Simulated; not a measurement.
# C₃H₇ radical (SMILES [CH2]CC): the energy over two coordinates, part 2 of 3

Gaussian basis.

### Step 5. C3–C2–H6 = 86.0°, H4–C1–C2–C3 = 24.6°

ccsdt-tzvpp/in.yaml reads:

```yaml
crystal:
  periodic: [false, false, false]
  atoms:
    - {symbol: C, position_ang: [-1.109281, 0.424494, -0.728155]}
    - {symbol: C, position_ang: [0.269426, 0.479179, -0.191573]}
    - {symbol: C, position_ang: [1.238966, -0.692533, -0.168740]}
    - {symbol: H, position_ang: [-1.648127, -0.514348, -0.777030]}
    - {symbol: H, position_ang: [-1.562640, 1.292561, -1.190291]}
    - {symbol: H, position_ang: [0.245553, 0.381343, 0.901293]}
    - {symbol: H, position_ang: [0.698393, 1.479489, -0.369971]}
    - {symbol: H, position_ang: [2.117804, -0.471438, 0.440673]}
    - {symbol: H, position_ang: [0.761605, -1.586776, 0.239048]}
    - {symbol: H, position_ang: [1.584166, -0.931964, -1.178071]}
basis:
  gaussian: {orbitals: def2-TZVPP}
magnetization: {spin_polarized: true, initial_magnetization: 1}
correlation: {method: ccsd_t}
scf: {omitted_lower_state_checks: [cluster_reference]}
```

The log of the run, cut to the lines that bear on the results:

```text
Functional definition: HF
  name "HF"
  cite "Fock, Z. Phys. 61, 126 (1930) doi:10.1007/BF01340294"
  parent pbe
[...]
1095 factors; integrals over basis functions are off by at most 1.0e-3 eV
[...]
mean field -3201.54328756 eV, -117.6545457339 hartree, gradient 2.3e-6 eV, S^2 0.765134; 0 other end points of the search recorded, 0 dependent functions left out
[...]
reference -3201.54328756 eV, -117.6545457339 hartree; 10, 9 occupied and 178, 179 virtual orbitals, 1095 factors
second order -13.77542133 eV of doubles, -0.00000000 eV of singles
cycle   1  -14.51326922 eV  change   -7.4e-1 eV  update   7.1e-2
[...]
cycle  10  -14.92465122 eV  change    4.8e-6 eV  update   1.1e-5
perturbative correction -0.53964256 eV, -0.0198314981 hartree
Total energy: -3217.00758134 eV, -118.2228480481 hartree
Checks for a lower state left out: cluster_reference
```

Run time: 59 s. Hardware: 4 threads, shared host; peak memory 5.6 GiB.

The other levels were run on the same coordinates; their logs were not kept, and their results stand in the tables.

### Step 6. C3–C2–H6 = 86.0°, H4–C1–C2–C3 = 84.6°

ccsdt-tzvpp/in.yaml reads:

```yaml
crystal:
  periodic: [false, false, false]
  atoms:
    - {symbol: C, position_ang: [-1.109281, 0.424494, -0.728155]}
    - {symbol: C, position_ang: [0.269426, 0.479179, -0.191573]}
    - {symbol: C, position_ang: [1.526837, 0.195263, -0.998882]}
    - {symbol: H, position_ang: [-1.648127, -0.514348, -0.777030]}
    - {symbol: H, position_ang: [-1.562640, 1.292561, -1.190291]}
    - {symbol: H, position_ang: [0.495565, -0.451797, 0.343817]}
    - {symbol: H, position_ang: [0.337331, 1.264727, 0.579636]}
    - {symbol: H, position_ang: [2.404098, 0.109517, -0.354147]}
    - {symbol: H, position_ang: [1.428333, -0.736670, -1.560694]}
    - {symbol: H, position_ang: [1.717533, 0.996950, -1.717333]}
basis:
  gaussian: {orbitals: def2-TZVPP}
magnetization: {spin_polarized: true, initial_magnetization: 1}
correlation: {method: ccsd_t}
scf: {omitted_lower_state_checks: [cluster_reference]}
```

The log of the run, cut to the lines that bear on the results:

```text
[... 4 set-up lines as earlier in the session ...]
[...]
1095 factors; integrals over basis functions are off by at most 9.0e-4 eV
[...]
mean field -3201.50512796 eV, -117.6531433943 hartree, gradient 2.4e-6 eV, S^2 0.763445; 0 other end points of the search recorded, 0 dependent functions left out
[...]
reference -3201.50512796 eV, -117.6531433943 hartree; 10, 9 occupied and 178, 179 virtual orbitals, 1095 factors
second order -13.75884871 eV of doubles, -0.00000000 eV of singles
cycle   1  -14.50164007 eV  change   -7.4e-1 eV  update   7.0e-2
[...]
cycle  10  -14.90900886 eV  change    1.7e-6 eV  update   1.4e-5
perturbative correction -0.53578278 eV, -0.0196896540 hartree
Total energy: -3216.94991960 eV, -118.2207290183 hartree
Checks for a lower state left out: cluster_reference
```

Run time: 62 s. Hardware: 4 threads, shared host; peak memory 5.6 GiB.

### Step 7. C3–C2–H6 = 86.0°, H4–C1–C2–C3 = 144.6°

ccsdt-tzvpp/in.yaml reads:

```yaml
crystal:
  periodic: [false, false, false]
  atoms:
    - {symbol: C, position_ang: [-1.109281, 0.424494, -0.728155]}
    - {symbol: C, position_ang: [0.269426, 0.479179, -0.191573]}
    - {symbol: C, position_ang: [1.365549, 1.399034, -0.707149]}
    - {symbol: H, position_ang: [-1.648127, -0.514348, -0.777030]}
    - {symbol: H, position_ang: [-1.562640, 1.292561, -1.190291]}
    - {symbol: H, position_ang: [0.864248, -0.340284, -0.614851]}
    - {symbol: H, position_ang: [0.254589, 0.278150, 0.892782]}
    - {symbol: H, position_ang: [2.339466, 1.130885, -0.292172]}
    - {symbol: H, position_ang: [1.437287, 1.349163, -1.796277]}
    - {symbol: H, position_ang: [1.161506, 2.438188, -0.435549]}
basis:
  gaussian: {orbitals: def2-TZVPP}
magnetization: {spin_polarized: true, initial_magnetization: 1}
correlation: {method: ccsd_t}
scf: {omitted_lower_state_checks: [cluster_reference]}
```

The log of the run, cut to the lines that bear on the results:

```text
[... 4 set-up lines as earlier in the session ...]
[...]
1095 factors; integrals over basis functions are off by at most 1.1e-3 eV
[...]
mean field -3201.49566064 eV, -117.6527954769 hartree, gradient 2.4e-6 eV, S^2 0.763505; 0 other end points of the search recorded, 0 dependent functions left out
[...]
reference -3201.49566064 eV, -117.6527954769 hartree; 10, 9 occupied and 178, 179 virtual orbitals, 1095 factors
second order -13.75923001 eV of doubles, -0.00000000 eV of singles
cycle   1  -14.50362569 eV  change   -7.4e-1 eV  update   7.0e-2
[...]
cycle  10  -14.90958276 eV  change    3.8e-6 eV  update   1.3e-5
perturbative correction -0.53501869 eV, -0.0196615741 hartree
Total energy: -3216.94026209 eV, -118.2203741114 hartree
Checks for a lower state left out: cluster_reference
```

It took 49 s on 4 threads, shared host; peak memory 5.6 GiB.

### Step 8. C3–C2–H6 = 98.0°, H4–C1–C2–C3 = 24.6°

ccsdt-tzvpp/in.yaml reads:

```yaml
crystal:
  periodic: [false, false, false]
  atoms:
    - {symbol: C, position_ang: [-1.109281, 0.424494, -0.728155]}
    - {symbol: C, position_ang: [0.269426, 0.479179, -0.191573]}
    - {symbol: C, position_ang: [1.142694, -0.765658, -0.226511]}
    - {symbol: H, position_ang: [-1.648127, -0.514348, -0.777030]}
    - {symbol: H, position_ang: [-1.562640, 1.292561, -1.190291]}
    - {symbol: H, position_ang: [0.237929, 0.613151, 0.897260]}
    - {symbol: H, position_ang: [0.778666, 1.382868, -0.566380]}
    - {symbol: H, position_ang: [2.102792, -0.593473, 0.264598]}
    - {symbol: H, position_ang: [0.651297, -1.601899, 0.276543]}
    - {symbol: H, position_ang: [1.344583, -1.070828, -1.256730]}
basis:
  gaussian: {orbitals: def2-TZVPP}
magnetization: {spin_polarized: true, initial_magnetization: 1}
correlation: {method: ccsd_t}
scf: {omitted_lower_state_checks: [cluster_reference]}
```

The log of the run, cut to the lines that bear on the results:

```text
[... 4 set-up lines as earlier in the session ...]
[...]
1095 factors; integrals over basis functions are off by at most 1.0e-3 eV
[...]
mean field -3202.03379446 eV, -117.6725715301 hartree, gradient 2.0e-6 eV, S^2 0.763925; 0 other end points of the search recorded, 0 dependent functions left out
[...]
reference -3202.03379446 eV, -117.6725715301 hartree; 10, 9 occupied and 178, 179 virtual orbitals, 1095 factors
second order -13.70722204 eV of doubles, -0.00000000 eV of singles
cycle   1  -14.45985729 eV  change   -7.5e-1 eV  update   7.0e-2
[...]
cycle  10  -14.86508456 eV  change    3.7e-6 eV  update   8.3e-6
perturbative correction -0.53017599 eV, -0.0194836082 hartree
Total energy: -3217.42905501 eV, -118.2383369198 hartree
Checks for a lower state left out: cluster_reference
```

It took 49 s on 4 threads, shared host; peak memory 5.6 GiB.

### Step 9. C3–C2–H6 = 98.0°, H4–C1–C2–C3 = 84.6°

ccsdt-tzvpp/in.yaml reads:

```yaml
crystal:
  periodic: [false, false, false]
  atoms:
    - {symbol: C, position_ang: [-1.109281, 0.424494, -0.728155]}
    - {symbol: C, position_ang: [0.269426, 0.479179, -0.191573]}
    - {symbol: C, position_ang: [1.447052, 0.172982, -1.104195]}
    - {symbol: H, position_ang: [-1.648127, -0.514348, -0.777030]}
    - {symbol: H, position_ang: [-1.562640, 1.292561, -1.190291]}
    - {symbol: H, position_ang: [0.418862, -0.335033, 0.528999]}
    - {symbol: H, position_ang: [0.401513, 1.400017, 0.400938]}
    - {symbol: H, position_ang: [2.390941, 0.184273, -0.555042]}
    - {symbol: H, position_ang: [1.337359, -0.810753, -1.566869]}
    - {symbol: H, position_ang: [1.519259, 0.911014, -1.907522]}
basis:
  gaussian: {orbitals: def2-TZVPP}
magnetization: {spin_polarized: true, initial_magnetization: 1}
correlation: {method: ccsd_t}
scf: {omitted_lower_state_checks: [cluster_reference]}
```

The log of the run, cut to the lines that bear on the results:

```text
[... 4 set-up lines as earlier in the session ...]
[...]
1095 factors; integrals over basis functions are off by at most 9.2e-4 eV
[...]
mean field -3202.02192345 eV, -117.6721352784 hartree, gradient 2.1e-6 eV, S^2 0.763264; 0 other end points of the search recorded, 0 dependent functions left out
[...]
reference -3202.02192345 eV, -117.6721352784 hartree; 10, 9 occupied and 178, 179 virtual orbitals, 1095 factors
second order -13.69940988 eV of doubles, -0.00000000 eV of singles
cycle   1  -14.45318746 eV  change   -7.5e-1 eV  update   7.0e-2
[...]
cycle   9  -14.85756337 eV  change    1.3e-5 eV  update   2.3e-5
perturbative correction -0.52893539 eV, -0.0194380170 hartree
Total energy: -3217.40842221 eV, -118.2375786786 hartree
Checks for a lower state left out: cluster_reference
```

It took 58 s on 4 threads, shared host; peak memory 5.6 GiB.

### Step 10. C3–C2–H6 = 98.0°, H4–C1–C2–C3 = 144.6°

ccsdt-tzvpp/in.yaml reads:

```yaml
crystal:
  periodic: [false, false, false]
  atoms:
    - {symbol: C, position_ang: [-1.109281, 0.424494, -0.728155]}
    - {symbol: C, position_ang: [0.269426, 0.479179, -0.191573]}
    - {symbol: C, position_ang: [1.276528, 1.445694, -0.795754]}
    - {symbol: H, position_ang: [-1.648127, -0.514348, -0.777030]}
    - {symbol: H, position_ang: [-1.562640, 1.292561, -1.190291]}
    - {symbol: H, position_ang: [0.795170, -0.455328, -0.425636]}
    - {symbol: H, position_ang: [0.238497, 0.510061, 0.910493]}
    - {symbol: H, position_ang: [2.264672, 1.324636, -0.346823]}
    - {symbol: H, position_ang: [1.373090, 1.286890, -1.872458]}
    - {symbol: H, position_ang: [0.963705, 2.481630, -0.640139]}
basis:
  gaussian: {orbitals: def2-TZVPP}
magnetization: {spin_polarized: true, initial_magnetization: 1}
correlation: {method: ccsd_t}
scf: {omitted_lower_state_checks: [cluster_reference]}
```

The log of the run, cut to the lines that bear on the results:

```text
[... 4 set-up lines as earlier in the session ...]
[...]
1096 factors; integrals over basis functions are off by at most 1.0e-3 eV
[...]
mean field -3202.01272898 eV, -117.6717973877 hartree, gradient 2.1e-6 eV, S^2 0.763345; 0 other end points of the search recorded, 0 dependent functions left out
[...]
reference -3202.01272898 eV, -117.6717973877 hartree; 10, 9 occupied and 178, 179 virtual orbitals, 1096 factors
second order -13.69963828 eV of doubles, -0.00000000 eV of singles
cycle   1  -14.45515048 eV  change   -7.6e-1 eV  update   6.9e-2
[...]
cycle   9  -14.85805680 eV  change    1.3e-5 eV  update   2.2e-5
perturbative correction -0.52816032 eV, -0.0194095337 hartree
Total energy: -3217.39894609 eV, -118.2372304376 hartree
Checks for a lower state left out: cluster_reference
```

Wall time 60 s (4 threads, shared host); peak memory 5.6 GiB.

### Step 11. C3–C2–H6 = 110.0°, H4–C1–C2–C3 = 24.6°

ccsdt-tzvpp/in.yaml reads:

```yaml
crystal:
  periodic: [false, false, false]
  atoms:
    - {symbol: C, position_ang: [-1.109281, 0.424494, -0.728155]}
    - {symbol: C, position_ang: [0.269426, 0.479179, -0.191573]}
    - {symbol: C, position_ang: [1.015956, -0.841837, -0.296680]}
    - {symbol: H, position_ang: [-1.648127, -0.514348, -0.777030]}
    - {symbol: H, position_ang: [-1.562640, 1.292561, -1.190291]}
    - {symbol: H, position_ang: [0.247191, 0.815708, 0.852818]}
    - {symbol: H, position_ang: [0.843619, 1.258233, -0.720569]}
    - {symbol: H, position_ang: [2.034161, -0.756539, 0.088815]}
    - {symbol: H, position_ang: [0.505429, -1.625193, 0.268608]}
    - {symbol: H, position_ang: [1.079348, -1.171508, -1.337131]}
basis:
  gaussian: {orbitals: def2-TZVPP}
magnetization: {spin_polarized: true, initial_magnetization: 1}
correlation: {method: ccsd_t}
scf: {omitted_lower_state_checks: [cluster_reference]}
```

The log of the run, cut to the lines that bear on the results:

```text
[... 4 set-up lines as earlier in the session ...]
[...]
1095 factors; integrals over basis functions are off by at most 1.1e-3 eV
[...]
mean field -3202.17863038 eV, -117.6778941517 hartree, gradient 2.1e-6 eV, S^2 0.763415; 0 other end points of the search recorded, 0 dependent functions left out
[...]
reference -3202.17863038 eV, -117.6778941517 hartree; 10, 9 occupied and 178, 179 virtual orbitals, 1095 factors
second order -13.69003620 eV of doubles, -0.00000000 eV of singles
cycle   1  -14.44633114 eV  change   -7.6e-1 eV  update   6.9e-2
[...]
cycle   9  -14.84871608 eV  change    1.3e-5 eV  update   2.0e-5
perturbative correction -0.52722301 eV, -0.0193750881 hartree
Total energy: -3217.55456946 eV, -118.2429494910 hartree
Checks for a lower state left out: cluster_reference
```

It took 56 s on 4 threads, shared host; peak memory 5.6 GiB.

### Step 12. C3–C2–H6 = 110.0°, H4–C1–C2–C3 = 84.6°

ccsdt-tzvpp/in.yaml reads:

```yaml
crystal:
  periodic: [false, false, false]
  atoms:
    - {symbol: C, position_ang: [-1.109281, 0.424494, -0.728155]}
    - {symbol: C, position_ang: [0.269426, 0.479179, -0.191573]}
    - {symbol: C, position_ang: [1.337239, 0.149001, -1.223172]}
    - {symbol: H, position_ang: [-1.648127, -0.514348, -0.777030]}
    - {symbol: H, position_ang: [-1.562640, 1.292561, -1.190291]}
    - {symbol: H, position_ang: [0.358492, -0.195005, 0.669845]}
    - {symbol: H, position_ang: [0.468178, 1.482443, 0.221246]}
    - {symbol: H, position_ang: [2.339954, 0.220499, -0.796472]}
    - {symbol: H, position_ang: [1.206490, -0.864364, -1.610252]}
    - {symbol: H, position_ang: [1.285355, 0.837095, -2.071155]}
basis:
  gaussian: {orbitals: def2-TZVPP}
magnetization: {spin_polarized: true, initial_magnetization: 1}
correlation: {method: ccsd_t}
scf: {omitted_lower_state_checks: [cluster_reference]}
```

The log of the run, cut to the lines that bear on the results:

```text
[... 4 set-up lines as earlier in the session ...]
[...]
1095 factors; integrals over basis functions are off by at most 9.5e-4 eV
[...]
mean field -3202.17606174 eV, -117.6777997561 hartree, gradient 2.4e-6 eV, S^2 0.763195; 0 other end points of the search recorded, 0 dependent functions left out
[...]
reference -3202.17606174 eV, -117.6777997561 hartree; 10, 9 occupied and 178, 179 virtual orbitals, 1095 factors
second order -13.68674721 eV of doubles, -0.00000000 eV of singles
cycle   1  -14.44212616 eV  change   -7.6e-1 eV  update   7.0e-2
[...]
cycle   9  -14.84517263 eV  change    1.1e-5 eV  update   1.7e-5
perturbative correction -0.52722623 eV, -0.0193752067 hartree
Total energy: -3217.54846060 eV, -118.2427249945 hartree
Checks for a lower state left out: cluster_reference
```

Wall time 52 s (4 threads, shared host); peak memory 5.6 GiB.

### Step 13. C3–C2–H6 = 110.0°, H4–C1–C2–C3 = 144.6°

ccsdt-tzvpp/in.yaml reads:

```yaml
crystal:
  periodic: [false, false, false]
  atoms:
    - {symbol: C, position_ang: [-1.109281, 0.424494, -0.728155]}
    - {symbol: C, position_ang: [0.269426, 0.479179, -0.191573]}
    - {symbol: C, position_ang: [1.157231, 1.492489, -0.897579]}
    - {symbol: H, position_ang: [-1.648127, -0.514348, -0.777030]}
    - {symbol: H, position_ang: [-1.562640, 1.292561, -1.190291]}
    - {symbol: H, position_ang: [0.725538, -0.517856, -0.240348]}
    - {symbol: H, position_ang: [0.240210, 0.717122, 0.884991]}
    - {symbol: H, position_ang: [2.157852, 1.518991, -0.460911]}
    - {symbol: H, position_ang: [1.258102, 1.251417, -1.958495]}
    - {symbol: H, position_ang: [0.734405, 2.498054, -0.824807]}
basis:
  gaussian: {orbitals: def2-TZVPP}
magnetization: {spin_polarized: true, initial_magnetization: 1}
correlation: {method: ccsd_t}
scf: {omitted_lower_state_checks: [cluster_reference]}
```

The log of the run, cut to the lines that bear on the results:

```text
[... 4 set-up lines as earlier in the session ...]
[...]
1096 factors; integrals over basis functions are off by at most 1.1e-3 eV
[...]
mean field -3202.17995318 eV, -117.6779427638 hartree, gradient 2.1e-6 eV, S^2 0.763472; 0 other end points of the search recorded, 0 dependent functions left out
[...]
reference -3202.17995318 eV, -117.6779427638 hartree; 10, 9 occupied and 178, 179 virtual orbitals, 1096 factors
second order -13.69047137 eV of doubles, -0.00000000 eV of singles
cycle   1  -14.44648171 eV  change   -7.6e-1 eV  update   6.9e-2
[...]
cycle   9  -14.84912465 eV  change    1.3e-5 eV  update   2.0e-5
perturbative correction -0.52742957 eV, -0.0193826793 hartree
Total energy: -3217.55650740 eV, -118.2430207086 hartree
Checks for a lower state left out: cluster_reference
```

Run time: 49 s. Hardware: 4 threads, shared host; peak memory 5.6 GiB.

(Continued in part 3 of 3.)
